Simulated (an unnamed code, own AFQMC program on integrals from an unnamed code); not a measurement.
# CH₂B (doublet): quantum Monte Carlo beside coupled cluster at distance B1–C2 = 2.902 Å, cc-pVDZ

Aim: compute CH₂B (doublet) with auxiliary-field quantum Monte Carlo on the same integrals as coupled cluster, and set the energies side by side.

Program: unnamed code, Gaussian basis, and an in-house AFQMC program on its integrals; all values are calculated. Level of theory: cc-pVDZ, frozen cores. These are calculated values, not measurements.

Plan: PBE (unrestricted); r2SCAN (unrestricted); PBE0 (unrestricted); B3LYP (unrestricted); wB97M-V (unrestricted); B2PLYP (unrestricted); CCSD(T) on UHF; CCSDT(Q) on UHF; Phaseless AFQMC, CISD trial on UHF; Phaseless AFQMC, single-determinant trial on UHF.

## Step 1: The system

The geometry derives from a PBE0/def2-TZVP stationary point (not a proven minimum). One bond is set to the value named and the two fragments are kept rigid.

4 atoms, charge 0, spin multiplicity 2.

Atoms are counted from 1 here; the program's logs count them from 0.

Bond lengths: B1–H3 1.172 Å, C2–H4 1.070 Å.

## Step 2: PBE (unrestricted)

File in.yaml:

```yaml
crystal:
  periodic: [false, false, false]
  atoms:
    - {symbol: B, position_ang: [0.000000, 0.000000, 1.425288]}
    - {symbol: C, position_ang: [0.000000, 0.000000, -1.476712]}
    - {symbol: H, position_ang: [0.000000, 0.000000, 2.597748]}
    - {symbol: H, position_ang: [0.000000, 0.000000, -2.546324]}
basis:
  gaussian: {orbitals: cc-pVDZ}
magnetization: {spin_polarized: true, initial_magnetization: 1}
hamiltonian: {xc: {name: PBE}}
output: {orbitals: {seedname: orbitals}}
```

Launch:

```sh
$ dft run in.yaml --threads 1 --pin off --events-out ev --progress --plain --max-ram 1382MiB
```

Log:

```text
Functional definition: PBE
  name "PBE"
  cite "Perdew, Burke & Ernzerhof, Phys. Rev. Lett. 77, 3865 (1996) doi:10.1103/PhysRevLett.77.3865"
  parent pbe
  parameter kappa = 0.804
  parameter beta = 0.06672455060314922
  exchange = pbe_x(kappa = kappa, mu = beta*pi^2/3)
  correlation = pbe_c(beta = beta)
450 factors; their error is unknown
mean field evaluation 1: about -1725.0143 eV, gradient 2.5e1 eV
mean field evaluation 2: about -1570.1927 eV, gradient 8.1e1 eV
mean field evaluation 4: about -1727.9594 eV, gradient 1.3e1 eV
mean field evaluation 8: about -1727.9593 eV, gradient 1.3e1 eV
mean field evaluation 16: about -1731.7089 eV, gradient 2.2e0 eV
mean field evaluation 32: about -1698.3431 eV, gradient 4.0e1 eV
mean field evaluation 64: about -1731.3704 eV, gradient 4.8e-2 eV
mean field evaluation 96: about -1713.1460 eV, gradient 3.6e1 eV
mean field evaluation 128: about -1731.3651 eV, gradient 2.6e-5 eV
mean field evaluation 160: about -1731.5913 eV, gradient 1.5e-2 eV
mean field evaluation 192: about -1731.1147 eV, gradient 2.7e0 eV
mean field evaluation 224: about -1731.3251 eV, gradient 3.4e0 eV
mean field -1731.79705245 eV, -63.6423678234 hartree, gradient 1.6e-5 eV, S^2 1.685942; 19 other end points of the search recorded, 0 dependent functions left out
reference -1731.79708221 eV, -63.6423689168 hartree; 7, 6 occupied and 31, 32 virtual orbitals, 450 factors
Total energy: -1731.79708221 eV, -63.6423689168 hartree
```

Run time: 9 s. Hardware: 1 thread of Intel Xeon Platinum 8259CL at 2.50GHz (Skylake/Cascade Lake), shared host.

From the report: ⟨S²⟩ of the determinant 1.686 (pure doublet: 0.75). The determinant is far from a pure spin state, so its energy mixes those of several spin states (harmless only where they are near-degenerate, as at dissociation).

## Step 3: r2SCAN (unrestricted)

Changes to in.yaml since step 2:

```diff
@@ -10,3 +10,2 @@
 magnetization: {spin_polarized: true, initial_magnetization: 1}
-hamiltonian: {xc: {name: PBE}}
-output: {orbitals: {seedname: orbitals}}
+hamiltonian: {xc: {name: r2SCAN}}
```

Launched as before.

Log:

```text
Functional definition: r2SCAN
  name "r2SCAN"
  cite "Furness, Kaplan, Ning, Perdew & Sun, J. Phys. Chem. Lett. 11, 8208 (2020) doi:10.1021/acs.jpclett.0c02405"
  cite "Furness, Kaplan, Ning, Perdew & Sun, J. Phys. Chem. Lett. 11, 9248 (2020) doi:10.1021/acs.jpclett.0c03077"
  parent r2scan
  parameter k0 = 0.174
  parameter k1 = 0.065
  parameter a1 = 4.9479
  exchange = r2scan_x(k0 = k0, k1 = k1, a1 = a1)
  correlation = r2scan_c
450 factors; their error is unknown
mean field evaluation 1: about -1732.3207 eV, gradient 9.1e0 eV
mean field evaluation 2: about -1732.6896 eV, gradient 5.8e0 eV
mean field evaluation 4: about -1732.9126 eV, gradient 1.2e-1 eV
mean field evaluation 8: about -1732.9138 eV, gradient 1.0e-1 eV
mean field evaluation 16: about -1733.5712 eV, gradient 2.6e-3 eV
mean field evaluation 32: about -1732.3241 eV, gradient 4.3e0 eV
mean field evaluation 64: about -1732.4813 eV, gradient 3.3e0 eV
mean field evaluation 96: about -1731.9777 eV, gradient 4.6e0 eV
mean field evaluation 128: about -1733.4706 eV, gradient 6.7e-1 eV
mean field evaluation 160: about -1733.0995 eV, gradient 2.3e-2 eV
mean field -1733.57115495 eV, -63.7075648877 hartree, gradient 1.5e-5 eV, S^2 1.840469; 17 other end points of the search recorded, 0 dependent functions left out
reference -1733.57116482 eV, -63.7075652505 hartree; 7, 6 occupied and 31, 32 virtual orbitals, 450 factors
Total energy: -1733.57116482 eV, -63.7075652505 hartree
```

It took 11 s on 1 thread of Intel Xeon Platinum 8259CL at 2.50GHz (Skylake/Cascade Lake), shared host.

From the report: ⟨S²⟩ of the determinant 1.840 (pure doublet: 0.75). The determinant is far from a pure spin state, so its energy mixes those of several spin states (harmless only where they are near-degenerate, as at dissociation).

## Step 4: PBE0 (unrestricted)

Changes to in.yaml since step 3:

```diff
@@ -10,2 +10,3 @@
 magnetization: {spin_polarized: true, initial_magnetization: 1}
-hamiltonian: {xc: {name: r2SCAN}}
+hamiltonian: {xc: {name: PBE0}}
+output: {orbitals: {seedname: orbitals}}
```

The command is unchanged.

Log:

```text
Functional definition: PBE0
  name "PBE0"
  cite "Adamo & Barone, J. Chem. Phys. 110, 6158 (1999) doi:10.1063/1.478522"
  cite "Perdew, Burke & Ernzerhof, Phys. Rev. Lett. 77, 3865 (1996) doi:10.1103/PhysRevLett.77.3865"
  parent pbe
  parameter a = 0.25
  parameter kappa = 0.804
  parameter beta = 0.06672455060314922
  exchange = (1 - a)*pbe_x(kappa = kappa, mu = beta*pi^2/3) + a*exact_x
  correlation = pbe_c(beta = beta)
354 factors; integrals over basis functions are off by at most 7.2e-4 eV
mean field evaluation 1: about -1731.4902 eV, gradient 7.6e0 eV
mean field evaluation 2: about -1731.8111 eV, gradient 3.4e0 eV
mean field evaluation 4: about -1731.8885 eV, gradient 7.0e-2 eV
mean field evaluation 8: about -1731.8869 eV, gradient 9.6e-4 eV
mean field evaluation 16: about -1731.9583 eV, gradient 4.9e-1 eV
mean field evaluation 32: about -1732.1404 eV, gradient 8.4e-1 eV
mean field evaluation 64: about -1731.8881 eV, gradient 1.9e-1 eV
mean field -1732.25258616 eV, -63.6591083784 hartree, gradient 8.1e-6 eV, S^2 1.669533; 8 other end points of the search recorded, 0 dependent functions left out
reference -1732.25260882 eV, -63.6591092111 hartree; 7, 6 occupied and 31, 32 virtual orbitals, 354 factors
Total energy: -1732.25260882 eV, -63.6591092111 hartree
```

It took 3.6 s on 1 thread of Intel Xeon Platinum 8259CL at 2.50GHz (Skylake/Cascade Lake), shared host.

From the report: ⟨S²⟩ of the determinant 1.670 (pure doublet: 0.75). The determinant is far from a pure spin state, so its energy mixes those of several spin states (harmless only where they are near-degenerate, as at dissociation).

## Step 5: B3LYP (unrestricted)

Changes to in.yaml since step 4:

```diff
@@ -10,3 +10,2 @@
 magnetization: {spin_polarized: true, initial_magnetization: 1}
-hamiltonian: {xc: {name: PBE0}}
-output: {orbitals: {seedname: orbitals}}
+hamiltonian: {xc: {name: B3LYP}}
```

Launched as before.

Log:

```text
Functional definition: B3LYP
  name "B3LYP"
  cite "Stephens, Devlin, Chabalowski & Frisch, J. Phys. Chem. 98, 11623 (1994) doi:10.1021/j100096a001"
  cite "Becke, Phys. Rev. A 38, 3098 (1988) doi:10.1103/PhysRevA.38.3098"
  cite "Lee, Yang & Parr, Phys. Rev. B 37, 785 (1988) doi:10.1103/PhysRevB.37.785"
  cite "Vosko, Wilk & Nusair, Can. J. Phys. 58, 1200 (1980) doi:10.1139/p80-159"
  parameter a0 = 0.2
  parameter ax = 0.72
  parameter ac = 0.81
  exchange = (1 - a0 - ax)*slater_x + ax*b88_x + a0*exact_x
  correlation = (1 - ac)*vwn_rpa_c + ac*lyp_c
354 factors; integrals over basis functions are off by at most 7.2e-4 eV
mean field evaluation 1: about -1734.2205 eV, gradient 8.9e0 eV
mean field evaluation 2: about -1734.6118 eV, gradient 4.9e0 eV
mean field evaluation 4: about -1734.7743 eV, gradient 8.1e-2 eV
mean field evaluation 8: about -1734.7733 eV, gradient 1.4e-3 eV
mean field evaluation 16: about -1734.8187 eV, gradient 3.9e-1 eV
mean field evaluation 32: about -1734.8421 eV, gradient 3.9e-3 eV
mean field evaluation 64: about -1734.7733 eV, gradient 6.5e-4 eV
mean field evaluation 96: about -1734.9062 eV, gradient 9.0e-1 eV
mean field -1735.00893657 eV, -63.7604023877 hartree, gradient 1.3e-5 eV, S^2 1.541498; 14 other end points of the search recorded, 0 dependent functions left out
reference -1735.00914218 eV, -63.7604099438 hartree; 7, 6 occupied and 31, 32 virtual orbitals, 354 factors
Total energy: -1735.00914218 eV, -63.7604099438 hartree
```

Run time: 4.8 s. Hardware: 1 thread of Intel Xeon Platinum 8259CL at 2.50GHz (Skylake/Cascade Lake), shared host.

From the report: ⟨S²⟩ of the determinant 1.541 (pure doublet: 0.75). The determinant is far from a pure spin state, so its energy mixes those of several spin states (harmless only where they are near-degenerate, as at dissociation).

## Step 6: wB97M-V (unrestricted)

Changes to in.yaml since step 5:

```diff
@@ -10,2 +10,3 @@
 magnetization: {spin_polarized: true, initial_magnetization: 1}
-hamiltonian: {xc: {name: B3LYP}}
+hamiltonian: {xc: {name: wB97M-V}}
+output: {orbitals: {seedname: orbitals}}
```

Launched as before.

Log:

```text
Functional definition: wB97M-V
  name "wB97M-V"
  cite "Mardirossian & Head-Gordon, J. Chem. Phys. 144, 214110 (2016) doi:10.1063/1.4952647"
  cite "Becke, J. Chem. Phys. 107, 8554 (1997) doi:10.1063/1.475007"
  cite "Vydrov & Van Voorhis, J. Chem. Phys. 133, 244103 (2010) doi:10.1063/1.3521275"
  # Of w^i u^j: cxij and so on, Table III.
  parameter omega = 0.3/bohr
  parameter cx = 0.15
  parameter cx01 = 1.007
  parameter cx10 = 0.259
  parameter css00 = 0.443
  parameter css04 = -1.437
  parameter css10 = -4.535
  parameter css20 = -3.390
  parameter css43 = 4.278
  parameter cos00 = 1.000
  parameter cos10 = 1.358
  parameter cos20 = 2.924
  parameter cos21 = -8.812
  parameter cos60 = -1.390
  parameter cos61 = 9.142
  parameter b = 6.0
  parameter c = 0.01
  gx(w, u) = 1 - cx + cx01*u + cx10*w
  gss(w, u) = css00 + css04*u^4 + css10*w + css20*w^2 + css43*w^4*u^3
  gos(w, u) = cos00 + cos10*w + (cos20 + cos21*u)*w^2 + (cos60 + cos61*u)*w^6
  exchange = spin_sum(e_x_unif_sr(omega)*gx(b97_w, b97_u_x)) + cx*exact_x_sr(omega) + exact_x_lr(omega)
  correlation = spin_sum(e_c_pw_mod_same_spin*gss(b97_w, b97_u_same))
      + integral(e_c_pw_mod_opposite_spin*gos(b97_w_opposite, b97_u_opposite)) + vv10(b, c)
354 factors; integrals over basis functions are off by at most 7.2e-4 eV
125 factors; integrals over basis functions are off by at most 3.1e-5 eV
mean field evaluation 1: about -1733.3899 eV, gradient 6.2e0 eV
mean field evaluation 2: about -1733.6393 eV, gradient 1.3e0 eV
mean field evaluation 4: about -1733.6550 eV, gradient 9.9e-2 eV
mean field evaluation 8: about -1733.6572 eV, gradient 5.7e-3 eV
mean field evaluation 16: about -1733.6511 eV, gradient 4.2e-1 eV
mean field evaluation 32: about -1733.3899 eV, gradient 6.2e0 eV
mean field -1733.65734136 eV, -63.7107321798 hartree, gradient 4.5e-6 eV, S^2 0.778379; 7 other end points of the search recorded, 0 dependent functions left out
reference -1733.65737498 eV, -63.7107334153 hartree; 7, 6 occupied and 31, 32 virtual orbitals, 354 factors
Total energy: -1733.65737498 eV, -63.7107334153 hartree
```

Wall time 9.5 s (1 thread of Intel Xeon Platinum 8259CL at 2.50GHz (Skylake/Cascade Lake), shared host).

From the report: ⟨S²⟩ of the determinant 0.778 (pure doublet: 0.75).

## Step 7: B2PLYP (unrestricted)

Changes to in.yaml since step 6:

```diff
@@ -10,3 +10,3 @@
 magnetization: {spin_polarized: true, initial_magnetization: 1}
-hamiltonian: {xc: {name: wB97M-V}}
-output: {orbitals: {seedname: orbitals}}
+hamiltonian: {xc: {name: B2PLYP}}
+correlation: {electrons: outside_noble_gas}
```

Same command.

Log:

```text
Functional definition: B2PLYP
  name "B2PLYP"
  cite "Grimme, J. Chem. Phys. 124, 034108 (2006) doi:10.1063/1.2148954"
  cite "Becke, Phys. Rev. A 38, 3098 (1988) doi:10.1103/PhysRevA.38.3098"
  cite "Lee, Yang & Parr, Phys. Rev. B 37, 785 (1988) doi:10.1103/PhysRevB.37.785"
  parameter a = 0.53
  parameter c = 0.27
  exchange = (1 - a)*b88_x + a*exact_x
  correlation = (1 - c)*lyp_c + c*(mp2_os + mp2_ss)
354 factors; integrals over basis functions are off by at most 7.2e-4 eV
mean field evaluation 1: about -1730.9445 eV, gradient 6.3e0 eV
mean field evaluation 2: about -1730.9438 eV, gradient 6.3e0 eV
mean field evaluation 4: about -1731.2306 eV, gradient 5.1e-1 eV
mean field evaluation 8: about -1731.2326 eV, gradient 4.3e-3 eV
mean field evaluation 16: about -1731.2326 eV, gradient 4.5e-6 eV
mean field evaluation 32: about -1731.2306 eV, gradient 1.6e0 eV
mean field evaluation 64: about -1729.9748 eV, gradient 9.7e-1 eV
mean field evaluation 96: about -1731.5568 eV, gradient 5.4e-2 eV
mean field -1731.55729054 eV, -63.6335567356 hartree, gradient 8.6e-7 eV, S^2 1.634560; 7 other end points of the search recorded, 0 dependent functions left out
2 core orbitals not correlated: weight in the atoms' cores, before any rotation towards them, 1.000 or more for the frozen orbitals, at most 0.000 for the correlated occupied ones
reference -1731.55741990 eV, -63.6335614896 hartree; 5, 4 occupied and 31, 32 virtual orbitals, 354 factors
second order -4.24551018 eV of doubles, -0.00000000 eV of singles
Total energy: -1732.70370765 eV, -63.6756867874 hartree
```

It took 4.1 s on 1 thread of Intel Xeon Platinum 8259CL at 2.50GHz (Skylake/Cascade Lake), shared host.

From the report: ⟨S²⟩ of the determinant 1.635 (pure doublet: 0.75). The determinant is far from a pure spin state, so its energy mixes those of several spin states (harmless only where they are near-degenerate, as at dissociation).

## Step 8: CCSD(T) on UHF

Changes to in.yaml since step 7:

```diff
@@ -10,3 +10,2 @@
 magnetization: {spin_polarized: true, initial_magnetization: 1}
-hamiltonian: {xc: {name: B2PLYP}}
-correlation: {electrons: outside_noble_gas}
+correlation: {method: ccsd_t, electrons: outside_noble_gas, hamiltonian_folder: ham}
```

Launched as before.

Log:

```text
Functional definition: HF
  name "HF"
  cite "Fock, Z. Phys. 61, 126 (1930) doi:10.1007/BF01340294"
  parent pbe
  exchange = exact_x
  correlation = 0
354 factors; integrals over basis functions are off by at most 7.2e-4 eV
mean field evaluation 1: about -1723.5489 eV, gradient 8.8e0 eV
mean field evaluation 2: about -1723.5487 eV, gradient 8.8e0 eV
mean field evaluation 4: about -1724.3238 eV, gradient 5.9e-1 eV
mean field evaluation 8: about -1724.3293 eV, gradient 4.4e-4 eV
mean field evaluation 16: about -1724.4569 eV, gradient 8.6e-1 eV
mean field evaluation 32: about -1725.0006 eV, gradient 1.0e-1 eV
mean field evaluation 64: about -1723.1519 eV, gradient 5.8e-1 eV
mean field evaluation 96: about -1723.9674 eV, gradient 5.6e0 eV
mean field evaluation 128: about -1723.4973 eV, gradient 9.7e0 eV
mean field evaluation 160: about -1724.6705 eV, gradient 2.3e-1 eV
mean field evaluation 192: about -1723.6466 eV, gradient 1.2e0 eV
mean field evaluation 224: about -1724.9039 eV, gradient 6.5e-1 eV
mean field evaluation 256: about -1724.2901 eV, gradient 1.7e0 eV
mean field evaluation 288: about -1724.3293 eV, gradient 1.4e-3 eV
mean field evaluation 320: about -1724.6545 eV, gradient 9.7e-2 eV
mean field evaluation 352: about -1724.6582 eV, gradient 3.8e-2 eV
mean field evaluation 384: about -1724.6712 eV, gradient 2.5e-4 eV
mean field evaluation 416: about -1725.0044 eV, gradient 6.7e-3 eV
mean field evaluation 448: about -1724.9347 eV, gradient 6.0e-1 eV
mean field evaluation 480: about -1724.8011 eV, gradient 1.3e0 eV
mean field evaluation 512: about -1724.9492 eV, gradient 1.3e0 eV
mean field evaluation 544: about -1724.8059 eV, gradient 1.2e0 eV
mean field evaluation 576: about -1724.8327 eV, gradient 6.0e-1 eV
mean field evaluation 608: about -1723.3735 eV, gradient 3.4e-4 eV
mean field evaluation 640: about -1723.3050 eV, gradient 1.2e-3 eV
mean field evaluation 672: about -1723.3143 eV, gradient 6.8e-2 eV
mean field evaluation 704: about -1723.4160 eV, gradient 8.9e-1 eV
mean field evaluation 736: about -1724.2150 eV, gradient 2.4e0 eV
mean field evaluation 768: about -1724.7650 eV, gradient 5.4e-1 eV
mean field evaluation 800: about -1724.7301 eV, gradient 4.8e-3 eV
mean field evaluation 832: about -1724.6687 eV, gradient 1.2e0 eV
mean field evaluation 864: about -1724.7186 eV, gradient 2.8e-2 eV
mean field evaluation 896: about -1724.7445 eV, gradient 3.4e-1 eV
mean field evaluation 928: about -1724.7302 eV, gradient 3.1e-3 eV
mean field evaluation 960: about -1724.7164 eV, gradient 3.9e-2 eV
mean field evaluation 992: about -1724.7047 eV, gradient 5.2e-1 eV
mean field evaluation 1024: about -1724.7185 eV, gradient 2.8e-2 eV
mean field evaluation 1056: about -1722.6338 eV, gradient 2.9e-4 eV
mean field evaluation 1088: about -1722.6337 eV, gradient 1.4e-2 eV
mean field -1725.12660776 eV, -63.3972335023 hartree, gradient 1.2e-6 eV, S^2 2.662787; 35 other end points of the search recorded, 0 dependent functions left out
determinant -1725.12660776 eV, -63.3972335023 hartree, with singles and doubles -1728.80225961 eV, -63.5323112166 hartree
determinant -1725.00445047 eV, -63.3927443048 hartree, with singles and doubles -1729.60457080 eV, -63.5617956089 hartree
determinant -1724.85884994 eV, -63.3873935841 hartree, with singles and doubles -1729.56950559 eV, -63.5605069862 hartree
determinant -1724.73015800 eV, -63.3826642425 hartree, with singles and doubles -1729.59864687 eV, -63.5615779086 hartree
determinant -1724.71400009 eV, -63.3820704503 hartree, with singles and doubles -1729.59810542 eV, -63.5615580103 hartree
determinant -1724.67117042 eV, -63.3804964888 hartree, with singles and doubles -1728.88854653 eV, -63.5354822023 hartree
determinant -1724.60479641 eV, -63.3780572890 hartree, with singles and doubles -1729.68485443 eV, -63.5647459778 hartree
determinant -1724.55370653 eV, -63.3761797703 hartree, with singles and doubles -1728.95604997 eV, -63.5379629077 hartree
determinant -1724.51974344 eV, -63.3749316499 hartree, with singles and doubles -1728.92223413 eV, -63.5367201988 hartree
determinant -1724.32927479 eV, -63.3679320564 hartree, with singles and doubles -1729.75678784 eV, -63.5673894820 hartree
determinant -1723.47125711 eV, -63.3364004881 hartree, with singles and doubles -1728.54179745 eV, -63.5227394086 hartree
determinant -1723.43694326 eV, -63.3351394771 hartree, with singles and doubles -1728.48826368 eV, -63.5207720788 hartree
determinant -1723.37346699 eV, -63.3328067675 hartree, with singles and doubles -1728.49748379 eV, -63.5211109116 hartree
determinant -1723.31450628 eV, -63.3306400011 hartree, with singles and doubles -1728.79783908 eV, -63.5321487649 hartree
determinant -1723.30504423 eV, -63.3302922772 hartree, with singles and doubles -1728.41674535 eV, -63.5181438286 hartree
determinant -1723.07995170 eV, -63.3220202794 hartree, with singles and doubles -1728.70250045 eV, -63.5286451350 hartree
determinant -1722.63375038 eV, -63.3056226835 hartree, with singles and doubles -1728.64941737 eV, -63.5266943678 hartree
determinant -1725.12660776 eV, -63.3972335023 hartree, with singles and doubles -1728.81946785 eV, -63.5329436074 hartree
determinant -1725.00445047 eV, -63.3927443048 hartree, with singles and doubles -1729.72531508 eV, -63.5662328794 hartree
determinant -1724.85884994 eV, -63.3873935841 hartree, with singles and doubles -1729.73308899 eV, -63.5665185652 hartree
determinant -1724.73015800 eV, -63.3826642425 hartree, with singles and doubles -1729.74348963 eV, -63.5669007816 hartree
determinant -1724.71400009 eV, -63.3820704503 hartree, with singles and doubles -1729.74248203 eV, -63.5668637530 hartree
determinant -1724.60479641 eV, -63.3780572890 hartree, with singles and doubles -1729.72984472 eV, -63.5663993403 hartree
determinant -1724.32927479 eV, -63.3679320564 hartree, with singles and doubles -1729.75723186 eV, -63.5674057995 hartree
2 core orbitals not correlated: weight in the atoms' cores, before any rotation towards them, 1.000 or more for the frozen orbitals, at most 0.000 for the correlated occupied ones
reference -1724.32927479 eV, -63.3679320564 hartree; 5, 4 occupied and 31, 32 virtual orbitals, 354 factors
second order -3.91270132 eV of doubles, -0.00000000 eV of singles
cycle   1  -5.42796102 eV  change   -4.0e-6 eV  update   1.1e-5
cycle   2  -5.42796314 eV  change   -2.1e-6 eV  update   3.7e-6
perturbative correction -0.10684155 eV, -0.0039263546 hartree
Total energy: -1729.86407949 eV, -63.5713323771 hartree
```

Wall time 14 s (1 thread of Intel Xeon Platinum 8259CL at 2.50GHz (Skylake/Cascade Lake), shared host).

From the report: ⟨S²⟩ of the determinant 0.756 (pure doublet: 0.75); correlation -5.5348 eV; T1 0.010; largest double amplitude 0.13.

This run also writes the integrals to the folder ham.

(Part 1 of 2 ends here.)
